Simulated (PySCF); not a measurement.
**B3LYP/cc-pVDZ run of C2H2F2 (vinylidene fluoride)**

Aim: the charge distribution of C2H2F2 (vinylidene fluoride). Input form: a Python script.

The calculation is run with PySCF 2.14.0.

4 further runs of the same task are left out: 4 set aside as unsound or not needed.

## Step 1: The molecule

C2H2F2 has 6 atoms, charge 0, and is taken as a singlet. As SMILES, `C=C(F)F`. Geometry: relaxed at PBE0-D4/def2-TZVP.

Bond lengths: C1–C2 1.315 Å, C2–F3 1.313 Å, C2–F4 1.313 Å, C1–H5 1.079 Å, C1–H6 1.079 Å. Angles: C1–C2–F3 125.2°, C1–C2–F4 125.2°, F3–C2–F4 109.6°, C2–C1–H5 119.7°, C2–C1–H6 119.7°, H5–C1–H6 120.6°.

## Step 2: Energy and one-electron properties at B3LYP/cc-pVDZ

The input, geometry.xyz:

```xyz
6
C2H2F2
C     -0.115900     0.471000    -0.544400
C      0.105000    -0.394600     0.420100
F     -0.454900    -0.363600     1.607600
F      0.919200    -1.422100     0.343000
H      0.394200     0.360600    -1.488400
H     -0.805600     1.284800    -0.384200
```

The input, run.py:

```python
import numpy
from pyscf import gto, scf, dft, lo

system = gto.M(
    atom='geometry.xyz',
    max_memory=1860,
    verbose=3,
    charge=0,
    basis='cc-pvdz',
)

mf = dft.RKS(system, xc='b3lyp')
mf.grids.level = 4
mf.conv_tol = 1e-10
mf.kernel()

e_tot = mf.e_tot
print(f'total energy: {e_tot:.8f} hartree')
dip = mf.dip_moment()
pop, q = mf.mulliken_pop()
quad = mf.quad_moment()
occ = mf.mo_coeff[:, mf.mo_occ > 0]
iaos = lo.vec_lowdin(lo.iao.iao(system, occ), mf.get_ovlp())
c = iaos.T @ mf.get_ovlp() @ occ
pop_iao, q_iao = scf.hf.mulliken_pop(lo.iao.reference_mol(system), (c * mf.mo_occ[mf.mo_occ > 0]) @ c.T, numpy.eye(c.shape[0]), verbose=0)
print('IAO charges', numpy.round(q_iao, 4))
```

The run is started by

```bash
$ OMP_NUM_THREADS=1 python run.py
```

What values should one expect? Wanted: total energy; dipole moment; HOMO energy; LUMO energy; HOMO–LUMO gap.

**Answer.** As computed:

Level: B3LYP/cc-pVDZ.

```
     quantity          value
 total energy  -277.07822 Eh
dipole moment         0.96 D
  HOMO energy       -7.26 eV
  LUMO energy        0.65 eV
HOMO–LUMO gap        7.91 eV
```

**Reading.** Mulliken charges run from -0.12 on F3 to +0.23 on C2; they depend strongly on the basis. Experiment gives 1.38 D for the dipole moment (NIST CCCBDB), so the computed value is 0.42 D (31 %) too low.

**Sources of the measured values.**

From NIST CCCBDB, for the gas: dipole moment 1.38 D.

Run time: a run of the PySCF calculation behind this (6 atoms in its input) took 20 s on one thread of Intel Xeon at 2.5 GHz (Skylake/Cascade Lake). The host was shared, so the time is rough.
